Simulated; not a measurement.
CdO:
```cif
data_CdO
_chemical_formula_sum 'Cd1 O1'
_space_group_name_H-M_alt 'P 1'
_space_group_IT_number 1
_cell_length_a 3.27739
_cell_length_b 3.27739
_cell_length_c 3.27739
_cell_angle_alpha 60.000
_cell_angle_beta 60.000
_cell_angle_gamma 60.000
loop_
_space_group_symop_operation_xyz
  'x, y, z'
loop_
_atom_site_label
_atom_site_type_symbol
_atom_site_fract_x
_atom_site_fract_y
_atom_site_fract_z
_atom_site_occupancy
Cd1 Cd 0.00000 0.00000 0.00000 1
O1 O 0.50000 0.50000 0.50000 1
```

Relaxed with LDA.

Task: Which orbitals make up the states near the Fermi level at the LDA level (PAW)?

Result: Within 0.5 eV of the Fermi level: O 2p 82 %, Cd 4d 15 %. Projections are on Löwdin-orthogonalised atomic valence shells; empty p or d shells of many metals are not among them.

Task: Tabulate the density of states.

Result: States/eV per cell of 2 atoms, in 0.25 eV bins, energy from the Fermi level.

```csv
E (eV),total,Cd 4d,O 2p,Cd 5s
-7.85,0.45,0.30,0.09,0.05
-7.60,1.76,1.28,0.33,0.14
-7.35,6.59,5.49,0.92,0.15
-7.10,8.44,7.43,0.91,0.05
-6.85,4.45,3.96,0.44,0.02
-6.60,2.75,2.55,0.18,0.01
-6.35,4.84,4.71,0.11,0.00
-6.10,9.40,9.20,0.11,0.00
-5.85,1.25,1.14,0.04,0.00
-5.60,0.07,0.06,0.00,0.00
-5.35,0.00,0.00,0.00,0.00
-5.10,0.00,0.00,0.00,0.00
-4.85,0.00,0.00,0.00,0.00
-4.60,0.04,0.00,0.03,0.00
-4.35,0.13,0.02,0.10,0.00
-4.10,0.28,0.05,0.20,0.01
-3.85,3.41,0.84,1.83,0.62
-3.60,2.71,0.56,1.49,0.51
-3.35,0.89,0.15,0.49,0.18
-3.10,0.62,0.08,0.40,0.09
-2.85,0.93,0.09,0.71,0.06
-2.60,1.09,0.09,0.90,0.03
-2.35,1.13,0.10,0.95,0.02
-2.10,1.34,0.13,1.12,0.03
-1.85,1.63,0.16,1.37,0.04
-1.60,1.92,0.17,1.65,0.03
-1.35,1.58,0.18,1.32,0.02
-1.10,1.45,0.18,1.20,0.02
-0.85,1.38,0.19,1.14,0.01
-0.60,1.36,0.19,1.13,0.01
-0.35,1.35,0.20,1.12,0.00
-0.10,0.78,0.12,0.65,0.00
0.15,0.01,0.00,0.00,0.01
0.40,0.02,0.00,0.00,0.01
0.65,0.02,0.00,0.01,0.01
0.90,0.03,0.00,0.01,0.01
1.15,0.04,0.00,0.01,0.02
1.40,0.05,0.00,0.02,0.02
1.65,0.06,0.00,0.02,0.03
1.90,0.07,0.00,0.03,0.03
2.15,0.09,0.00,0.03,0.04
2.40,0.10,0.00,0.04,0.05
2.65,0.12,0.00,0.05,0.06
2.90,0.15,0.00,0.05,0.07
3.15,0.17,0.00,0.06,0.08
3.40,0.20,0.00,0.07,0.10
3.65,0.24,0.00,0.08,0.12
3.90,0.35,0.00,0.10,0.19
4.15,0.54,0.00,0.13,0.31
4.40,0.74,0.01,0.16,0.41
4.65,0.72,0.00,0.15,0.40
```

Space group Fm-3m (rock salt). The LDA relaxation kept the symmetry of its start. The measured gap is 0.84 eV (lower of two indirect gaps; 0 K or low temperature; 100 K; as given in E. Menéndez-Proupin, G. Gutiérrez, E. Palmero et al., Physical Review B (2004), arXiv:cond-mat/0405700), which this level misses. Spin–orbit coupling is left out wherever it is not named.

Potentials: the earlier of the program's two PAW sets. The files were generated under PBE; for other functionals the program regenerates the frozen cores, and for LDA and PBEsol the local potential too.
